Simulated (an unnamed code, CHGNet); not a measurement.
How well does each level of theory give the vacancy formation energy of diamond-structure Si?

Reference value: 3.6 eV (measured, not corrected to a static lattice, monovacancy; as tabulated in Garrity and Choudhary (2023), arXiv:2112.11585).

Problem. What do CHGNet-r²SCAN, r²SCAN, HSE06 give, and how far is each from the reference?

Solution. 
```
level (code)            value (eV)  difference (eV)
----------------------  ----------  ---------------
CHGNet-r²SCAN (CHGNet)        1.34            -2.26
r²SCAN (unnamed code)               4.33            +0.73
HSE06 (unnamed code)                4.72            +1.12
```

CHGNet-r²SCAN falls far below the reference (-2.26 eV). r²SCAN and HSE06 lie above it as run, but part of their excess can come from the missing distortion of the vacancy (see below), so these rows don't show how far either functional itself is off, nor which is closer.

Sites in the supercell: CHGNet-r²SCAN 64, r²SCAN 216, HSE06 216. r²SCAN, HSE06: the vacancy keeps its tetrahedral symmetry, without the Jahn–Teller distortion that would lower its energy, and the cell size is not converged. HSE06: the k mesh is coarse. Each level is taken at its own relaxed cell. The unnamed code's density-functional and Hartree–Fock values are scalar-relativistic unless marked +SOC, with PAW data made under PBE.

Machine-learned potentials (CHGNet-r²SCAN) are trained on DFT data, which may include these solids.

Differences are worked out from the printed values.

The unnamed code is a program for electronic structure.
